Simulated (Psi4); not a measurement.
# C2H2 (SMILES C#C), step by step

We compute a structure relaxation (singlet C2H2, PBE0-D4/STO-3G), then a single-point energy (doublet [C2H2]+, UPBE0-D4/STO-3G), then a structure relaxation (doublet [C2H2]+, UPBE0-D4/STO-3G), then the energy (singlet C2H2, PBE0-D4/STO-3G) of C2H2. 

The calculation is run with Psi4 1.11.

**Measured values to compare with.**

NIST CCCBDB quotes, for the gas: adiabatic ionisation energy 11.4 eV.

How close the calculation comes is told below.

## (1) The structure to begin with

C2H2: 4 atoms, total charge 0, spin state singlet. SMILES: `C#C`. The shape is that of a PBE0-D4/def2-TZVP optimisation. The run starts from this shape.

Bond lengths: C1–C2 1.197 Å, C1–H3 1.065 Å, C2–H4 1.065 Å. Angles: C1–C2–H4 180.0°, C2–C1–H3 180.0°.

## (2) A structure relaxation at PBE0-D4/STO-3G (density fitting) (run 1)

The input, calc.inp:

```
memory 1600 MB

molecule molecule1 {
  0 1
  C      0.155500    -0.542100     0.200400
  C     -0.155500     0.542100    -0.200400
  H      0.432200    -1.506500     0.556900
  H     -0.432200     1.506500    -0.556900
  units angstrom
  symmetry c1
}


optimize("pbe0-d4/STO-3G")
```

Command:

```console
$ psi4 calc.inp calc.out -n 1
```

calc.out:

```text
[...]
  Running in c1 symmetry.
[...]
  Nuclear repulsion =   24.845404811350292
[...]
  Multiplicity = 1
[...]
  Nalpha       = 7
  Nbeta        = 7
[...]
    Number of basis functions: 12
[...]
   @DF-RKS iter   1:   -76.26486331248830   -9.35347e-01   3.02639e-03 DIIS/ADIIS
[...]
   @DF-RKS iter   6:   -76.26613077394879   -1.56319e-13   5.64227e-10 DIIS
[...]
  @DF-RKS Final Energy:   -76.26613077394879
   => Energetics <=
    Nuclear Repulsion Energy =             24.7424889787199582
    One-Electron Energy =                -151.3367376957293970
    Two-Electron Energy =                  59.0173566515686048
    DFT Exchange-Correlation Energy =      -8.6883531220930674
    Empirical Dispersion Energy =          -0.0008855864148928
    VV10 Nonlocal Energy =                  0.0000000000000000
    Total Energy =                        -76.2661307739487881
[...]
  -Total Gradient:
     Atom            X                  Y                   Z
    ------   -----------------  -----------------  -----------------
       1       -0.000002090440    -0.000085896735     0.000000618613
       2        0.000002090440     0.000085899744    -0.000000618612
       3        0.000000747642    -0.000138316514    -0.000000221246
       4       -0.000000747642     0.000138313505     0.000000221246
[...]
    Final optimized geometry and variables:
    Molecular point group: c1
    Full point group: D_inf_h
    Geometry (in Angstrom), charge = 0, multiplicity = 1:
    C           -0.000000000000    -0.598639022903     0.000000000000
    C           -0.000000000000     0.598639022958     0.000000000000
    H            0.000030081593    -1.677864524141    -0.000008901882
    H           -0.000030081592     1.677864523486     0.000008901881
    Psi4 run time: 0:00:04.12
[...]
```

The script printed:

```text
Optimizer: Optimization complete!
```

Run time: 5.1 s. Hardware: 1 thread of Intel Xeon 6975P-C (Granite Rapids), shared host; peak memory 0.25 GiB.

Steps, from the record of the run:

| step | energy from the first frame kept (eV) | largest force (eV/Å) |
| --- | --- | --- |
| 0 | 0.0000 | 0.6993 |
| 1 | -0.0088 | 0.2463 |
| 2 | -0.0096 | 0.0071 |

After the run. Bond lengths: C1–C2 1.197 Å, C1–H3 1.079 Å, C2–H4 1.079 Å. Angles: C1–C2–H4 180.0°, C2–C1–H3 180.0°.

## (3) The doublet cation: the energy at UPBE0-D4/STO-3G (density fitting) (run 2)

The input, c2h2.in:

```
memory 1600 mb

molecule {
  1 2
  C      0.155534    -0.542218     0.200444
  C     -0.155534     0.542218    -0.200444
  H      0.435960    -1.519722     0.561795
  H     -0.435960     1.519722    -0.561795
  units angstrom
  symmetry c1
}

set reference uks

e, wfn = energy("pbe0-d4/STO-3G", return_wfn=True)
print_variables()
```

Command:

```console
$ psi4 c2h2.in c2h2.out -n 1
```

c2h2.out:

```text
[...]
  Running in c1 symmetry.
[...]
  Nuclear repulsion =   24.742482654399531
[...]
  Multiplicity = 2
[...]
  Nalpha       = 7
  Nbeta        = 6
[...]
    Number of basis functions: 12
[...]
   @DF-UKS iter   1:   -75.86014358457545   -5.45279e-01   1.23576e-02 ADIIS/DIIS
[...]
   @DF-UKS iter   6:   -75.87729671792974   -2.52030e-10   7.04212e-08 DIIS
[...]
   @S^2 Observed:                7.513445238E-01
[...]
  @DF-UKS Final Energy:   -75.87729671792974
   => Energetics <=
    Nuclear Repulsion Energy =             24.7424826543995309
    One-Electron Energy =                -145.2237977499238468
    Two-Electron Energy =                  52.9353676870518370
    DFT Exchange-Correlation Energy =      -8.3307532275919041
    Empirical Dispersion Energy =          -0.0005960818653734
    VV10 Nonlocal Energy =                  0.0000000000000000
    Total Energy =                        -75.8772967179297382
[...]
 Multipole Moments:
 ------------------------------------------------------------------------------------
     Multipole            Electronic (a.u.)      Nuclear  (a.u.)        Total (a.u.)
 ------------------------------------------------------------------------------------
 L = 1.  Multiply by 2.5417464519 to convert [e a0] to [Debye]
 Dipole X            :          0.0000000            0.0000000            0.0000000
 Dipole Y            :          0.0000000            0.0000000            0.0000000
 Dipole Z            :         -0.0000000            0.0000000           -0.0000000
 Magnitude           :                                                    0.0000000
[...]
```

Run time: 3.3 s. Hardware: 1 thread of Intel Xeon 6975P-C (Granite Rapids), shared host; peak memory 0.23 GiB.

## (4) The doublet cation: a structure relaxation at UPBE0-D4/STO-3G (density fitting) (run 3)

The input, input.dat:

```
memory 1600 MB

molecule mol {
  1 2
  C      0.155534    -0.542218     0.200444
  C     -0.155534     0.542218    -0.200444
  H      0.435960    -1.519722     0.561795
  H     -0.435960     1.519722    -0.561795
  symmetry c1
}

set {
  basis STO-3G
  reference uks
}

E, wfn = opt('pbe0-d4', return_wfn=True)
```

Command:

```console
$ psi4 -n 1 input.dat output.dat
```

output.dat:

```text
[...]
  Running in c1 symmetry.
[...]
  Nuclear repulsion =   24.742482654399531
[...]
  Multiplicity = 2
[...]
  Nalpha       = 7
  Nbeta        = 6
[...]
    Number of basis functions: 12
[...]
   @DF-UKS iter   1:   -75.86014358457545   -5.45279e-01   1.23576e-02 ADIIS/DIIS
[...]
   @DF-UKS iter   4:   -75.89263446704135   -3.55271e-13   7.59178e-09 DIIS
[...]
   @S^2 Observed:                7.516413313E-01
[...]
  @DF-UKS Final Energy:   -75.89263446704135
   => Energetics <=
    Nuclear Repulsion Energy =             23.3868165016379166
    One-Electron Energy =                -142.9398289490768548
    Two-Electron Energy =                  51.9473906385583035
    DFT Exchange-Correlation Energy =      -8.2864195928223463
    Empirical Dispersion Energy =          -0.0005930653383813
    VV10 Nonlocal Energy =                  0.0000000000000000
    Total Energy =                        -75.8926344670413471
[...]
  -Total Gradient:
     Atom            X                  Y                   Z
    ------   -----------------  -----------------  -----------------
       1       -0.000000428584    -0.000000019797    -0.000105174992
       2        0.000000423742     0.000000019370     0.000105172044
       3        0.000000157375     0.000000007492    -0.000013995832
       4       -0.000000152533    -0.000000007065     0.000013998779
[...]
    Final optimized geometry and variables:
    Molecular point group: c1
    Full point group: C_inf_v
    Geometry (in Angstrom), charge = 1, multiplicity = 2:
    C           -0.000000004699    -0.000000000514    -0.639014374083
    C           -0.000000004699    -0.000000000514     0.639014373727
    H            0.000008513436     0.000000328006    -1.757015698228
    H           -0.000008401540    -0.000000315771     1.757015702459
    Psi4 run time: 0:00:06.69
[...]
```

Standard output:

```text
Optimizer: Optimization complete!
```

Wall time 7.5 s (1 thread of Intel Xeon 6975P-C (Granite Rapids), shared host); peak memory 0.26 GiB.

Step by step:

| step | energy from the first frame kept (eV) | largest force (eV/Å) |
| --- | --- | --- |
| 0 | 0.0000 | 7.9912 |
| 1 | -0.4134 | 0.7626 |
| 2 | -0.4172 | 0.1437 |
| 3 | -0.4174 | 0.0285 |
| 4 | -0.4174 | 0.0054 |

After the run. Bond lengths: C1–C2 1.278 Å, C1–H3 1.118 Å, C2–H4 1.118 Å. Angles: C1–C2–H4 180.0°, C2–C1–H3 180.0°.

## (5) The energy at PBE0-D4/STO-3G (density fitting) (run 4)

The input, calc.in:

```
memory 1.6 GB

molecule {
  C      0.57567294     0.50940591     0.93129672
  C     -0.57567294    -0.50940591    -0.93129672
  H      1.58286673     1.40065178     2.56065638
  H     -1.58286673    -1.40065178    -2.56065638
  units bohr
}

set basis STO-3G

result, w = energy('pbe0-d4', return_wfn=True)
```

Command:

```console
$ psi4 calc.in calc.out -n 1
```

calc.out:

```text
[...]
  Running in ci symmetry.
[...]
  Nuclear repulsion =   23.386810316893314
[...]
  Multiplicity = 1
[...]
  Nalpha       = 7
  Nbeta        = 7
[...]
    Number of basis functions: 12
[...]
   @DF-RKS iter   1:   -76.24920780983534   -1.09209e+00   4.35901e-03 DIIS/ADIIS
[...]
   @DF-RKS iter   5:   -76.25029466248715   -1.38868e-10   9.41402e-09 DIIS
[...]
    Orbital Energies [Eh]
    ---------------------
    Doubly Occupied:
       1Ag   -10.013387     1Au   -10.012970     2Ag    -0.688455
       2Au    -0.525039     3Ag    -0.434359     3Au    -0.215833
       4Au    -0.215833
[...]
  @DF-RKS Final Energy:   -76.25029466248715
   => Energetics <=
    Nuclear Repulsion Energy =             23.3868103168933139
    One-Electron Energy =                -148.8822623017566684
    Two-Electron Energy =                  57.8853846550605056
    DFT Exchange-Correlation Energy =      -8.6393458993989274
    Empirical Dispersion Energy =          -0.0008814332853688
    VV10 Nonlocal Energy =                  0.0000000000000000
    Total Energy =                        -76.2502946624871498
[...]
 Multipole Moments:
 ------------------------------------------------------------------------------------
     Multipole            Electronic (a.u.)      Nuclear  (a.u.)        Total (a.u.)
 ------------------------------------------------------------------------------------
 L = 1.  Multiply by 2.5417464519 to convert [e a0] to [Debye]
 Dipole X            :          0.0000000            0.0000000            0.0000000
 Dipole Y            :          0.0000000            0.0000000            0.0000000
 Dipole Z            :          0.0000000            0.0000000            0.0000000
 Magnitude           :                                                    0.0000000
[...]
```

Run time: 3 s. Hardware: 1 thread of Intel Xeon 6975P-C (Granite Rapids), shared host; peak memory 0.23 GiB.

## (6) Results

| quantity | value |
| --- | --- |
| run 1, PBE0-D4/STO-3G: total energy at the end | -76.26613 Eh |
| run 1, PBE0-D4/STO-3G: dipole moment | 0.00 D |
| run 1, PBE0-D4/STO-3G: HOMO energy | -6.60 eV |
| run 1, PBE0-D4/STO-3G: LUMO energy | 5.17 eV |
| run 1, PBE0-D4/STO-3G: HOMO–LUMO gap | 11.77 eV |
| run 1, PBE0-D4/STO-3G: dispersion energy | -2.33 kJ/mol |
| doublet cation, run 2: total energy | -75.87730 Eh |
| doublet cation, run 2: HOMO energy (highest over α and β) | -17.90 eV |
| doublet cation, run 2: LUMO energy (lowest over α and β) | -14.41 eV |
| doublet cation, run 2: dispersion energy | -1.57 kJ/mol |
| doublet cation, run 2: ⟨S²⟩ | 0.751 |
| doublet cation, run 3: total energy at the end | -75.89263 Eh |
| doublet cation, run 3: HOMO energy (highest over α and β) | -16.90 eV |
| doublet cation, run 3: LUMO energy (lowest over α and β) | -13.45 eV |
| doublet cation, run 3: dispersion energy | -1.56 kJ/mol |
| doublet cation, run 3: ⟨S²⟩ | 0.752 |
| run 4, PBE0-D4/STO-3G: total energy | -76.25029 Eh |
| run 4, PBE0-D4/STO-3G: HOMO energy | -5.87 eV |
| run 4, PBE0-D4/STO-3G: LUMO energy | 4.58 eV |
| run 4, PBE0-D4/STO-3G: HOMO–LUMO gap | 10.45 eV |
| run 4, PBE0-D4/STO-3G: dispersion energy | -2.31 kJ/mol |
| adiabatic ionisation energy (to the doublet cation, no zero-point term) | 10.163 eV |

The adiabatic ionisation energy (to the doublet cation, no zero-point term) is 10.16 eV (234 kcal/mol). The measured adiabatic value is 11.40 eV (NIST CCCBDB), which includes the change in zero-point energy. In a minimal basis such a difference can be off by several eV, whatever the method. The optimisation (run 1, PBE0-D4/STO-3G) took 3 steps and changed the energy by -0.010 eV. The optimisation (doublet cation, run 3) took 5 steps and changed the energy by -0.417 eV.
